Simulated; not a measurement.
Antifluorite Mg2Si

Computed with r²SCAN (PAW).

Run with plane-wave cutoff 600 eV, 10×10×10 k mesh, scalar-relativistic PAW data made under PBE.

Cell: relaxed at this level.

```json
{
 "elastic constant C11": "128 GPa",
 "elastic constant C12": "23.2 GPa",
 "elastic constant C44": "50.3 GPa",
 "Voigt–Reuss–Hill bulk modulus": "58.2 GPa",
 "polycrystal shear modulus (Hill average)": "51.1 GPa",
 "young_modulus": "119 GPa",
 "poisson_ratio": "0.160"
}
```

Measured, for comparison: elastic constant C11 121 GPa, elastic constant C12 22 GPa, elastic constant C44 46 GPa (temperature not stated, no zero-point or thermal correction; as tabulated in Råsander and Moram (2015), arXiv:1505.02379). Computed (rounded) less measured: elastic constant C11 +6 %, elastic constant C12 +5 %, elastic constant C44 +9 %. A static lattice is as a rule a little smaller and stiffer than an uncorrected measurement, which narrows the difference in the elastic constant C11, elastic constant C12, elastic constant C44 and would widen misses of the other sign.

Elastic constants are with the ions relaxed.

Cost on a shared machine: around 4 core-minutes (rough).

The program is a code for electronic structure.
